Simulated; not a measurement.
hcp Zn, elastic constant C12

Reference value: 34.8 GPa (measured, 0 K, extrapolated to 0 K; zero-point effects included; as tabulated in Galib et al. (2023), arXiv:2209.08184).

Question: Which of these levels comes closest to the reference?
A) LDA
B) PBE
C) r²SCAN

Answer: B, PBE

```json
[
 {"level (code)": "LDA", "value (GPa)": "58.4", "cell (Å³/atom)": "13.62", "difference (%)": "+68"},
 {"level (code)": "PBE", "value (GPa)": "39.0", "cell (Å³/atom)": "15.24", "difference (%)": "+12.1"},
 {"level (code)": "r²SCAN", "value (GPa)": "45.0", "cell (Å³/atom)": "14.47", "difference (%)": "+29"}
]
```

Closest of the ranked levels: PBE (+12.1 %). Farthest off among them: LDA (+68 %). Of the ranked levels only PBE lands within 20 %. All three levels were run on the same hcp structure, and LDA has the smallest cell.

The reference isn't brought to a static lattice, while the calculations are for one, so the differences are not the levels' errors alone.  Each level is taken at its own relaxed cell. Cutoffs differ between the levels. The program's density-functional and Hartree–Fock values are scalar-relativistic unless marked +SOC, with PAW data made under PBE.

Differences are worked out from the printed values.
